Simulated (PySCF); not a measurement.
# 1,1-dichloro-2,2-difluoroethane (C2H2Cl2F2): electronic excitations at several levels of theory

Aim: compute the electronic excitations of 1,1-dichloro-2,2-difluoroethane (C2H2Cl2F2) (`FC(F)C(Cl)Cl`) at several levels, and see how far they spread and what each costs.

Programs: PySCF 2.14.0, with density-fitted response routines of our own. Each step states its level of theory. These are calculated values for one molecule in the gas phase, unless marked as measured. Atoms are numbered from 0 throughout.

**Measured values to compare with.**

NIST CCCBDB Release 22 (SRD 101), experimental polarizabilities reports, for the gas: polarisability 8.401 Å³.

The runs below are set against these values where they give the same quantity.

### 1 The molecule as given

8 atoms, charge 0, multiplicity 1; geometry from: MMFF94s.

Bonds of the start (Å): F0–C1 1.36, C1–F2 1.36, C1–C3 1.52, C3–Cl4 1.79, C3–Cl5 1.79, C1–H6 1.09, C3–H7 1.09.

### 2 Optimising the geometry at PBE0-D3(BJ)/def2-SVP

Job settings and geometry (Å):

```
{"job": {"xc": "PBE0", "basis": "def2-SVP", "d3": "d3bj", "grid": 1, "kind": "geom"}, "charge": 0, "multiplicity": 1}
F     -1.254102     1.118812     0.513193
C     -0.774961     0.072844    -0.205486
F     -1.496531    -1.018912     0.164658
C      0.708760    -0.162626     0.053088
Cl     1.698167     1.161351    -0.622815
Cl     1.069737    -0.342003     1.792977
H     -0.978655     0.260145    -1.264047
H      1.027584    -1.089613    -0.431568
```

The program printed:

```text
step   0  E = -1196.41451335  max force = 0.018573
step   1  E = -1196.41323860  max force = 0.020862
step   2  E = -1196.41576077  max force = 0.009960
step   3  E = -1196.41618792  max force = 0.003943
step   4  E = -1196.41633947  max force = 0.001570
step   5  E = -1196.41639152  max force = 0.001854
step   6  E = -1196.41644096  max force = 0.001127
step   7  E = -1196.41644567  max force = 0.000333
optimisation converged
```

Wall time 64 s (1 thread, shared host).

Step by step: (the energy doesn't fall at every step)

```
step  energy from step 0 (eV)  largest force component (eV/Å)
   0                   0.0000                          0.9551
   1                   0.0347                          1.0728
   2                  -0.0339                          0.5122
   3                  -0.0456                          0.2028
   4                  -0.0497                          0.0807
   5                  -0.0511                          0.0953
   6                  -0.0525                          0.0580
   7                  -0.0526                          0.0171
```

Close pairs (by a distance rule), those that changed most:

```
  bond  before (Å)  after (Å)  change (Å)
C3–Cl5       1.786      1.764      -0.022
 F0–C1       1.357      1.338      -0.019
 C1–F2       1.360      1.344      -0.016
C3–Cl4       1.786      1.771      -0.015
 C1–H6       1.094      1.105      +0.011
 C3–H7       1.094      1.098      +0.004
 C1–C3       1.524      1.525      +0.001
```

The next job starts from the end point, and lists it.

```csv
at the end point,value
point group (found at 0.08 Å tolerance),C1
"rotational constants (GHz, main isotopes)","2.694, 1.916, 1.378"
dipole moment (D),2.06
```

### 3 Excited states and response: HF/def2-SVPD

Job settings and geometry (Å):

```
{"job": {"kind": "uv", "xc": "HF", "basis": "def2-SVPD", "ip": true}, "charge": 0, "multiplicity": 1}
F     -1.661751    -0.415063    -0.280293
C     -0.356748    -0.430106    -0.573570
F      0.078367    -1.701414    -0.543604
C      0.441588     0.387741     0.436563
Cl     0.029705     2.100357     0.254157
Cl     0.164971    -0.198125     2.077561
H     -0.207464    -0.020004    -1.588600
H      1.511348     0.276626     0.217793
```

Level: TDDFT HF/def2-SVPD, vertical, gas phase, core orbitals frozen in the response.

The program printed:

```text
final grid: 79864 points
cycle   1  E = -1194.0723809260  dE =  1.086e+00  |g| = 9.157e-01  |ddm| = 3.377e+00
cycle   2  E = -1194.1958657474  dE = -1.235e-01  |g| = 6.404e-01  |ddm| = 1.876e+00
cycle   3  E = -1194.2808842183  dE = -8.502e-02  |g| = 6.563e-02  |ddm| = 8.643e-01
cycle   4  E = -1194.2827448998  dE = -1.861e-03  |g| = 2.125e-02  |ddm| = 1.798e-01
cycle   5  E = -1194.2829424468  dE = -1.975e-04  |g| = 5.054e-03  |ddm| = 6.671e-02
cycle   6  E = -1194.2829616307  dE = -1.918e-05  |g| = 1.665e-03  |ddm| = 1.944e-02
cycle   7  E = -1194.2829632784  dE = -1.648e-06  |g| = 4.590e-04  |ddm| = 6.507e-03
cycle   8  E = -1194.2829634032  dE = -1.248e-07  |g| = 1.466e-04  |ddm| = 1.603e-03
cycle   9  E = -1194.2829634123  dE = -9.033e-09  |g| = 4.074e-05  |ddm| = 4.118e-04
cycle  10  E = -1194.2829634132  dE = -9.532e-10  |g| = 1.151e-05  |ddm| = 1.126e-04
converged SCF energy = -1194.2829634132

Static polarisability (au): isotropic 51.154, principal 43.339 50.429 59.696

Singlet excitations
state   eV       nm        f      main configurations
  1   8.1215    152.7   0.00091   H-1->L+1 0.28, H-1->L+4 0.17, H-1->L+8 0.09
  2   8.1300    152.5   0.01284   H->L+1 0.27, H->L+4 0.20
  3   8.3104    149.2   0.00062   H-2->L+1 0.22, H-2->L+4 0.12, H-1->L+9 0.10
  4   8.5887    144.4   0.00467   H-3->L+1 0.22, H->L+2 0.12, H->L+9 0.11
  5   9.9516    124.6   0.06533   H-1->L 0.56
  6  10.0610    123.2   0.02436   H->L 0.56, H->L+3 0.09
  7  10.2526    120.9   0.01078   H-1->L+2 0.29, H-2->L 0.24
  8  10.3162    120.2   0.05944   H->L+2 0.28, H-3->L 0.20
  9  10.7115    115.7   0.01498   H-1->L+3 0.18, H-1->L+9 0.16, H-2->L+1 0.15
 10  10.7815    115.0   0.11196   H-3->L 0.23, H-3->L+1 0.12, H->L+9 0.10

Triplet excitations (Tamm-Dancoff, eV): 7.0979 7.1935 7.3191 7.5263
Vertical ionisation energy (delta-SCF) = 11.4347 eV
```

It took 41 s on 1 thread, shared host.

Frontier orbitals and where they lie:

```
orbital      eV                        atoms
 HOMO−3  -13.35  Cl4 48 %, Cl5 30 %, C3 14 %
 HOMO−2  -13.28  Cl4 52 %, Cl5 35 %, C3 10 %
 HOMO−1  -12.64  Cl5 47 %, Cl4 28 %, C3 12 %
   HOMO  -12.58           Cl5 56 %, Cl4 39 %
   LUMO    2.41  Cl4 21 %, C1 19 %, Cl5 16 %
 LUMO+1    2.49   Cl4 69 %, Cl5 16 %, C3 6 %
 LUMO+2    2.62   Cl5 67 %, Cl4 22 %, C3 4 %
```

With each of the 10 states as a Gaussian band of 0.4 eV half-width at 1/e, the curve within the window shown has maxima at 152 nm (ε 640), 117 nm (ε 6,300) L/(mol cm). Beyond the last state computed it falls off for lack of states. The curve at chosen wavelengths:

```csv
nm,ε (L/mol/cm)
112,2911
114,5104
116,6197
118,6187
120,6048
122,5942
124,5328
127,3233
129,1775
131,784
133,286
135,102
137,71
139,109
141,183
143,276
145,382
147,491
149,584
152,636
154,588
156,485
158,358
160,237
162,142
164,77
```

Further results of this job:

```csv
property,computed,measured
dipole moment (D),2.36,–
polarisability (Å³),7.58,8.40
HOMO–LUMO gap (eV),15.00,–
−ε(HOMO) (eV),12.58,–
```

Measured: gas; NIST CCCBDB Release 22 (SRD 101), experimental polarizabilities.

### 4 Excited states and response: LDA/def2-SVPD

Settings changed since step 3:

```diff
@@ -1,2 +1,2 @@
-{"job": {"kind": "uv", "xc": "HF", "basis": "def2-SVPD", "ip": true}, "charge": 0, "multiplicity": 1}
+{"job": {"kind": "uv", "xc": "LDA", "basis": "def2-SVPD", "ip": true}, "charge": 0, "multiplicity": 1}
 F     -1.661751    -0.415063    -0.280293
```

Level: TDDFT LDA/def2-SVPD, vertical, gas phase, core orbitals frozen in the response.

The program printed:

```text
coarse grid: 8832 points
cycle   1  E = -1191.9544550157  dE =  6.666e-01  |g| = 5.522e-01  |ddm| = 3.640e+00
cycle   2  E = -1191.7762314807  dE =  1.782e-01  |g| = 1.159e+00  |ddm| = 1.622e+00
cycle   3  E = -1192.0088242455  dE = -2.326e-01  |g| = 8.240e-02  |ddm| = 1.046e+00
cycle   4  E = -1192.0097894954  dE = -9.652e-04  |g| = 5.294e-02  |ddm| = 1.561e-01
cycle   5  E = -1192.0104406085  dE = -6.511e-04  |g| = 1.278e-02  |ddm| = 7.810e-02
cycle   6  E = -1192.0104737864  dE = -3.318e-05  |g| = 3.182e-03  |ddm| = 1.829e-02
cycle   7  E = -1192.0104763236  dE = -2.537e-06  |g| = 7.633e-04  |ddm| = 5.090e-03
final grid: 79864 points
cycle   8  E = -1192.1102155688  dE = -2.944e-05  |g| = 2.559e-03  |ddm| = 4.920e-02
cycle   9  E = -1192.1102129627  dE =  2.606e-06  |g| = 4.676e-03  |ddm| = 6.464e-03
cycle  10  E = -1192.1102166768  dE = -3.714e-06  |g| = 4.846e-04  |ddm| = 4.161e-03
cycle  11  E = -1192.1102167246  dE = -4.772e-08  |g| = 2.241e-04  |ddm| = 9.530e-04
cycle  12  E = -1192.1102167365  dE = -1.192e-08  |g| = 6.289e-05  |ddm| = 3.106e-04
cycle  13  E = -1192.1102167374  dE = -8.845e-10  |g| = 1.449e-05  |ddm| = 9.227e-05
converged SCF energy = -1192.1102167374

Static polarisability (au): isotropic 57.970, principal 48.815 57.770 67.325

Singlet excitations
state   eV       nm        f      main configurations
  1   6.2617    198.0   0.00065   H->L 0.97
  2   6.6075    187.6   0.04314   H-1->L 0.94
  3   6.6705    185.9   0.00225   H->L+1 0.53, H-2->L 0.45
  4   6.8612    180.7   0.00652   H-1->L+1 0.76, H-3->L 0.20
  5   6.9680    177.9   0.00103   H-2->L 0.53, H->L+1 0.45
  6   7.1849    172.6   0.01107   H-3->L 0.75, H-1->L+1 0.20
  7   7.3392    168.9   0.00616   H-2->L+1 0.93
  8   7.5931    163.3   0.01570   H->L+2 0.94
  9   7.6098    162.9   0.00128   H-4->L 0.71, H-3->L+1 0.15
 10   7.6713    161.6   0.00304   H-1->L+2 0.74, H-4->L 0.15, H-3->L+1 0.09

Triplet excitations (Tamm-Dancoff, eV): 5.9235 5.9803 6.3626 6.5333
Vertical ionisation energy (delta-SCF) = 10.9530 eV
Vertical electron affinity (delta-SCF) = -0.8157 eV
```

Wall time 2.8 min (1 thread, shared host).

Key values: HOMO -7.85 eV, LUMO -1.78 eV; lowest singlet 6.26 eV.

### 5 Excited states and response: PBE/def2-SVPD

Settings changed since step 4:

```diff
@@ -1,2 +1,2 @@
-{"job": {"kind": "uv", "xc": "LDA", "basis": "def2-SVPD", "ip": true}, "charge": 0, "multiplicity": 1}
+{"job": {"kind": "uv", "xc": "PBE", "basis": "def2-SVPD", "ip": true}, "charge": 0, "multiplicity": 1}
 F     -1.661751    -0.415063    -0.280293
```

Level: TDDFT PBE/def2-SVPD, vertical, gas phase, core orbitals frozen in the response.

The program printed:

```text
coarse grid: 8832 points
cycle   1  E = -1196.1365430800  dE =  6.810e-01  |g| = 5.978e-01  |ddm| = 3.677e+00
cycle   2  E = -1195.9314527875  dE =  2.051e-01  |g| = 1.241e+00  |ddm| = 1.668e+00
cycle   3  E = -1196.1990168560  dE = -2.676e-01  |g| = 8.455e-02  |ddm| = 1.112e+00
cycle   4  E = -1196.2001086278  dE = -1.092e-03  |g| = 5.350e-02  |ddm| = 1.695e-01
cycle   5  E = -1196.2007794739  dE = -6.708e-04  |g| = 1.269e-02  |ddm| = 8.015e-02
cycle   6  E = -1196.2008135309  dE = -3.406e-05  |g| = 2.959e-03  |ddm| = 1.898e-02
cycle   7  E = -1196.2008157570  dE = -2.226e-06  |g| = 7.660e-04  |ddm| = 5.088e-03
final grid: 79864 points
cycle   8  E = -1196.3692379008  dE = -2.530e-05  |g| = 1.017e-02  |ddm| = 6.272e-02
cycle   9  E = -1196.3691738200  dE =  6.408e-05  |g| = 2.063e-02  |ddm| = 2.794e-02
cycle  10  E = -1196.3692585123  dE = -8.469e-05  |g| = 1.551e-03  |ddm| = 2.042e-02
cycle  11  E = -1196.3692591443  dE = -6.320e-07  |g| = 4.458e-04  |ddm| = 2.786e-03
cycle  12  E = -1196.3692591859  dE = -4.156e-08  |g| = 1.064e-04  |ddm| = 5.594e-04
cycle  13  E = -1196.3692591881  dE = -2.167e-09  |g| = 2.684e-05  |ddm| = 1.474e-04
cycle  14  E = -1196.3692591882  dE = -1.346e-10  |g| = 9.833e-06  |ddm| = 4.123e-05
converged SCF energy = -1196.3692591882

Static polarisability (au): isotropic 57.743, principal 48.598 57.485 67.145

Singlet excitations
state   eV       nm        f      main configurations
  1   6.3018    196.7   0.00100   H->L 0.97
  2   6.6281    187.1   0.04518   H-1->L 0.95
  3   6.7235    184.4   0.00233   H-2->L 0.54, H->L+1 0.45
  4   6.9041    179.6   0.00485   H-1->L+1 0.72, H-3->L 0.26
  5   6.9992    177.1   0.00188   H->L+1 0.53, H-2->L 0.45
  6   7.1982    172.2   0.01208   H-3->L 0.70, H-1->L+1 0.25
  7   7.3876    167.8   0.00704   H-2->L+1 0.94
  8   7.5622    164.0   0.01544   H->L+2 0.95
  9   7.6199    162.7   0.00317   H-1->L+2 0.55, H-4->L 0.27, H-3->L+1 0.15
 10   7.6546    162.0   0.01013   H-4->L 0.58, H-1->L+2 0.35

Triplet excitations (Tamm-Dancoff, eV): 5.9017 5.9268 6.3144 6.5039
Vertical ionisation energy (delta-SCF) = 10.8011 eV
Vertical electron affinity (delta-SCF) = -0.9241 eV
```

Wall time 3.9 min (1 thread, shared host).

Key values: HOMO -7.74 eV, LUMO -1.60 eV; lowest singlet 6.30 eV.

### 6 Ultraviolet spectrum: B3LYP/def2-SVPD

Settings changed since step 5:

```diff
@@ -1,2 +1,2 @@
-{"job": {"kind": "uv", "xc": "PBE", "basis": "def2-SVPD", "ip": true}, "charge": 0, "multiplicity": 1}
+{"job": {"kind": "uv", "xc": "B3LYP", "basis": "def2-SVPD", "ip": true}, "charge": 0, "multiplicity": 1}
 F     -1.661751    -0.415063    -0.280293
```

Level: TDDFT B3LYP/def2-SVPD, vertical, gas phase, core orbitals frozen in the response.

The program printed:

```text
coarse grid: 8832 points
cycle   1  E = -1196.8297670892  dE =  7.632e-01  |g| = 6.955e-01  |ddm| = 3.492e+00
cycle   2  E = -1196.6601541116  dE =  1.696e-01  |g| = 1.196e+00  |ddm| = 1.766e+00
cycle   3  E = -1196.9214908568  dE = -2.613e-01  |g| = 6.087e-02  |ddm| = 1.097e+00
cycle   4  E = -1196.9219822709  dE = -4.914e-04  |g| = 3.896e-02  |ddm| = 1.153e-01
cycle   5  E = -1196.9223329032  dE = -3.506e-04  |g| = 8.496e-03  |ddm| = 5.665e-02
cycle   6  E = -1196.9223471505  dE = -1.425e-05  |g| = 2.060e-03  |ddm| = 1.174e-02
cycle   7  E = -1196.9223481125  dE = -9.620e-07  |g| = 3.617e-04  |ddm| = 2.796e-03
final grid: 79864 points
cycle   8  E = -1197.0506541061  dE = -2.193e-05  |g| = 4.633e-03  |ddm| = 4.725e-02
cycle   9  E = -1197.0506482528  dE =  5.853e-06  |g| = 7.193e-03  |ddm| = 1.036e-02
cycle  10  E = -1197.0506581029  dE = -9.850e-06  |g| = 5.526e-04  |ddm| = 6.650e-03
cycle  11  E = -1197.0506581792  dE = -7.633e-08  |g| = 1.411e-04  |ddm| = 1.075e-03
cycle  12  E = -1197.0506581832  dE = -3.978e-09  |g| = 6.190e-05  |ddm| = 2.235e-04
cycle  13  E = -1197.0506581839  dE = -7.567e-10  |g| = 9.104e-06  |ddm| = 7.532e-05
converged SCF energy = -1197.0506581839

Static polarisability (au): isotropic 55.717, principal 47.046 55.266 64.838

Singlet excitations
state   eV       nm        f      main configurations
  1   6.8346    181.4   0.00133   H->L 0.97
  2   7.0138    176.8   0.03311   H-1->L 0.92
  3   7.2789    170.3   0.00021   H-2->L 0.74, H->L+1 0.23
  4   7.4869    165.6   0.00517   H-1->L+1 0.61, H-3->L 0.25, H->L+1 0.09
  5   7.5374    164.5   0.00600   H->L+1 0.64, H-2->L 0.23, H-1->L+1 0.08
  6   7.6819    161.4   0.00091   H-3->L 0.71, H-1->L+1 0.27
  7   8.0506    154.0   0.00397   H-2->L+1 0.95
  8   8.1602    151.9   0.02252   H->L+2 0.84, H-1->L+2 0.10
  9   8.2141    150.9   0.02033   H-1->L+2 0.82, H->L+2 0.10
 10   8.4122    147.4   0.13100   H-3->L+1 0.86

Triplet excitations (Tamm-Dancoff, eV): 6.2505 6.2844 6.5560 6.7460
Vertical ionisation energy (delta-SCF) = 11.3257 eV
```

It took 2.7 min on 1 thread, shared host.

This run: HOMO -8.94 eV, LUMO -0.82 eV; lowest singlet 6.83 eV.

### 7 Ultraviolet spectrum: PBE0/def2-SVPD

Settings changed since step 6:

```diff
@@ -1,2 +1,2 @@
-{"job": {"kind": "uv", "xc": "B3LYP", "basis": "def2-SVPD", "ip": true}, "charge": 0, "multiplicity": 1}
+{"job": {"kind": "uv", "xc": "PBE0", "basis": "def2-SVPD", "ip": true}, "charge": 0, "multiplicity": 1}
 F     -1.661751    -0.415063    -0.280293
```

With the program's defaults for keys left out, this is: TDDFT PBE0/def2-SVPD, vertical, gas phase, core orbitals frozen in the response.

The program printed:

```text
coarse grid: 8832 points
cycle   1  E = -1196.2278080830  dE =  7.850e-01  |g| = 6.840e-01  |ddm| = 3.569e+00
cycle   2  E = -1196.0907330175  dE =  1.371e-01  |g| = 1.105e+00  |ddm| = 1.797e+00
cycle   3  E = -1196.3199406743  dE = -2.292e-01  |g| = 5.504e-02  |ddm| = 1.101e+00
cycle   4  E = -1196.3203598527  dE = -4.192e-04  |g| = 3.389e-02  |ddm| = 1.047e-01
cycle   5  E = -1196.3206212757  dE = -2.614e-04  |g| = 7.303e-03  |ddm| = 5.168e-02
cycle   6  E = -1196.3206318618  dE = -1.059e-05  |g| = 1.757e-03  |ddm| = 1.051e-02
cycle   7  E = -1196.3206325345  dE = -6.727e-07  |g| = 3.057e-04  |ddm| = 2.347e-03
final grid: 79864 points
cycle   8  E = -1196.4467498481  dE = -2.202e-05  |g| = 5.289e-03  |ddm| = 4.552e-02
cycle   9  E = -1196.4467441365  dE =  5.712e-06  |g| = 7.659e-03  |ddm| = 1.346e-02
cycle  10  E = -1196.4467557628  dE = -1.163e-05  |g| = 6.751e-04  |ddm| = 7.947e-03
cycle  11  E = -1196.4467558704  dE = -1.076e-07  |g| = 1.474e-04  |ddm| = 1.180e-03
cycle  12  E = -1196.4467558748  dE = -4.337e-09  |g| = 6.380e-05  |ddm| = 2.487e-04
cycle  13  E = -1196.4467558756  dE = -8.124e-10  |g| = 1.273e-05  |ddm| = 8.337e-05
converged SCF energy = -1196.4467558756

Static polarisability (au): isotropic 55.020, principal 46.487 54.638 63.934

Singlet excitations
state   eV       nm        f      main configurations
  1   6.9808    177.6   0.00117   H->L 0.96
  2   7.1820    172.6   0.03035   H-1->L 0.91
  3   7.4231    167.0   0.00031   H-2->L 0.64, H->L+1 0.33
  4   7.6450    162.2   0.00630   H-1->L+1 0.56, H-3->L 0.37
  5   7.7785    159.4   0.00440   H->L+1 0.61, H-2->L 0.34
  6   7.9311    156.3   0.00087   H-3->L 0.60, H-1->L+1 0.37
  7   8.3107    149.2   0.00416   H-2->L+1 0.92
  8   8.4557    146.6   0.02639   H->L+2 0.90
  9   8.5431    145.1   0.00700   H-1->L+2 0.81, H-3->L+1 0.10
 10   8.6767    142.9   0.16460   H-3->L+1 0.78, H-1->L+2 0.09

Triplet excitations (Tamm-Dancoff, eV): 6.3451 6.3611 6.6271 6.8283
Vertical ionisation energy (delta-SCF) = 11.3864 eV
```

Run time: 2.5 min. Hardware: 1 thread, shared host.

In short: HOMO -9.19 eV, LUMO -0.55 eV; lowest singlet 6.98 eV.

### 8 Excited states and response: BHandHLYP/def2-SVPD

Settings changed since step 7:

```diff
@@ -1,2 +1,2 @@
-{"job": {"kind": "uv", "xc": "PBE0", "basis": "def2-SVPD", "ip": true}, "charge": 0, "multiplicity": 1}
+{"job": {"kind": "uv", "xc": "BHandHLYP", "basis": "def2-SVPD", "ip": true}, "charge": 0, "multiplicity": 1}
 F     -1.661751    -0.415063    -0.280293
```

Method: TDDFT BHandHLYP/def2-SVPD, vertical, gas phase, core orbitals frozen in the response.

The program printed:

```text
coarse grid: 8832 points
cycle   1  E = -1196.6817488991  dE =  8.900e-01  |g| = 7.840e-01  |ddm| = 3.388e+00
cycle   2  E = -1196.6312166010  dE =  5.053e-02  |g| = 9.713e-01  |ddm| = 1.815e+00
cycle   3  E = -1196.8144590650  dE = -1.832e-01  |g| = 4.919e-02  |ddm| = 1.012e+00
cycle   4  E = -1196.8149616113  dE = -5.025e-04  |g| = 2.618e-02  |ddm| = 9.350e-02
cycle   5  E = -1196.8151202979  dE = -1.587e-04  |g| = 5.729e-03  |ddm| = 4.725e-02
cycle   6  E = -1196.8151284144  dE = -8.117e-06  |g| = 1.845e-03  |ddm| = 9.839e-03
final grid: 79864 points
cycle   7  E = -1196.8985884381  dE = -1.052e-05  |g| = 2.963e-03  |ddm| = 2.947e-02
cycle   8  E = -1196.8985879972  dE =  4.409e-07  |g| = 3.310e-03  |ddm| = 8.115e-03
cycle   9  E = -1196.8985905696  dE = -2.572e-06  |g| = 2.530e-04  |ddm| = 4.182e-03
cycle  10  E = -1196.8985905842  dE = -1.461e-08  |g| = 8.571e-05  |ddm| = 4.852e-04
cycle  11  E = -1196.8985905859  dE = -1.730e-09  |g| = 2.396e-05  |ddm| = 1.424e-04
cycle  12  E = -1196.8985905860  dE = -1.246e-10  |g| = 5.588e-06  |ddm| = 3.077e-05
converged SCF energy = -1196.8985905860

Static polarisability (au): isotropic 53.357, principal 45.154 52.804 62.113

Singlet excitations
state   eV       nm        f      main configurations
  1   7.4085    167.4   0.00121   H->L 0.41, H-1->L 0.37
  2   7.4956    165.4   0.01967   H-1->L 0.40, H->L 0.35
  3   7.6978    161.1   0.00034   H-2->L 0.55, H-1->L+2 0.09
  4   7.9397    156.2   0.00542   H-3->L 0.47, H->L+2 0.10, H->L+1 0.10
  5   8.7051    142.4   0.01045   H-2->L 0.28, H->L+1 0.24, H-1->L+1 0.17
  6   8.8022    140.9   0.00188   H-3->L 0.37, H->L+1 0.18, H-1->L+1 0.15
  7   9.0025    137.7   0.02998   H-1->L+2 0.36, H-1->L+1 0.31, H->L+2 0.13
  8   9.0850    136.5   0.03386   H->L+2 0.43, H->L+1 0.20, H-1->L+2 0.11
  9   9.2178    134.5   0.00119   H-2->L+1 0.48, H-2->L+2 0.26
 10   9.4987    130.5   0.20641   H-3->L+1 0.66

Triplet excitations (Tamm-Dancoff, eV): 6.6338 6.6902 6.8765 7.0774
Vertical ionisation energy (delta-SCF) = 12.3721 eV
```

It took 2 min on 1 thread, shared host.

This run: HOMO -10.53 eV, LUMO 0.47 eV; lowest singlet 7.41 eV.

### 9 Comparing the runs: electronic excitations

Excitations and ground-state properties, with basis size and wall time:

| run | lowest singlet (eV) | brightest (eV) | f | gap (eV) | α (Å³) | μ (D) | functions | time |
| --- | --- | --- | --- | --- | --- | --- | --- | --- |
| HF/def2-SVPD | 8.12 | 10.78 | 0.112 | 15.00 | 7.58 | 2.36 | 156 | 41 s |
| LDA/def2-SVPD | 6.26 | 6.61 | 0.043 | 6.08 | 8.59 | 1.99 | 156 | 2.8 min |
| PBE/def2-SVPD | 6.30 | 6.63 | 0.045 | 6.13 | 8.56 | 1.95 | 156 | 3.9 min |
| B3LYP/def2-SVPD | 6.83 | 8.41 | 0.131 | 8.12 | 8.26 | 2.07 | 156 | 2.7 min |
| PBE0/def2-SVPD | 6.98 | 8.68 | 0.165 | 8.64 | 8.15 | 2.08 | 156 | 2.5 min |
| BHandHLYP/def2-SVPD | 7.41 | 9.50 | 0.206 | 11.01 | 7.91 | 2.21 | 156 | 2 min |

Measured polarisability: 8.40 Å³ (gas; NIST CCCBDB Release 22 (SRD 101), experimental polarizabilities).

### 10 Results

| quantity | value |
| --- | --- |
| point group | C1 |
| rotational constants (main isotopes) | 2.69, 1.92, 1.38 GHz |
| lowest singlet (HF/def2-SVPD) | 8.12 eV (153 nm), f = 0.001 |
| brightest single state of those computed | state 10, 10.78 eV, f = 0.112 |
| lowest triplet | 7.10 eV |
| vertical ionisation energy (ΔSCF) | 11.43 eV |
| range of the lowest singlet | 6.26 to 8.12 eV |

**Reading.** Single values in the summary come from the first run of each kind that ended normally (HF/def2-SVPD), which need not be the best level. Relaxing lowered the energy by 0.053 eV in 7 steps; the close pair that moved most is C3–Cl5, from 1.786 to 1.764 Å. No frequency check was run at this level, so the end point may be a saddle. The first singlet state (HOMO−1→LUMO+1 0.28, HOMO−1→LUMO+4 0.17) lies at 8.12 eV and is dark; of the 10 states computed, the strongest absorption comes from state 10 at 10.78 eV (the last computed, so partners may be missing). The lowest triplet lies 1.02 eV below the lowest singlet (triplets in Tamm-Dancoff, singlets in full TDDFT). The orbital energy would give 12.58 eV for ionisation, ΔSCF gives 11.43 eV. The polarisability is 10 % below the measured 8.40 Å³. The lowest singlet runs from 6.26 eV (LDA/def2-SVPD) to 8.12 eV (HF/def2-SVPD), while the orbital gap spans 6.08 to 15.00 eV: the excitation energy moves far less from run to run than the orbital gap does. The lowest state need not be the same one in every run. The runs solved for a few states only, so the brightest column depends on that window. For the measured polarisability, B3LYP/def2-SVPD misses least (0.14 Å³, 2.7 min) and HF/def2-SVPD most (0.82 Å³, 41 s). One molecule ranks no method: errors cancel, and vibration and temperature are missing from all runs.
